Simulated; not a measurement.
For rock-salt MgSe, PBE (plane waves, PAW) gives:

equilibrium lattice constant a: 5.508 Å
bulk modulus B0: 60.6 GPa
band gap at the measured cell: 1.82 eV

What does Hartree–Fock (plane waves, PAW) give for the same quantities?


- lattice constant a: 5.572 Å (increases by 1.2 %)
- bulk modulus: 63.1 GPa (increases by 4.1 %)
- band gap at the measured cell: 8.64 eV (grows by 6.82 eV)

For comparison: lattice constant a 5.46 Å (measured, room temperature, no zero-point or thermal correction; as tabulated in Lucero et al. (2012), arXiv:1111.4515).

Changes are worked out from the printed values.

Unless a cell is named, each level is at its own relaxed cell (PBE 20.89, Hartree–Fock 21.63 Å³/atom).

Spin–orbit coupling is included only where a level's name says +SOC; with heavier elements it mostly lowers gaps and can invert bands. Density-functional gaps are differences of (generalised) Kohn–Sham levels.

The program's density-functional and Hartree–Fock values are scalar-relativistic unless marked +SOC, with PAW data made under PBE.
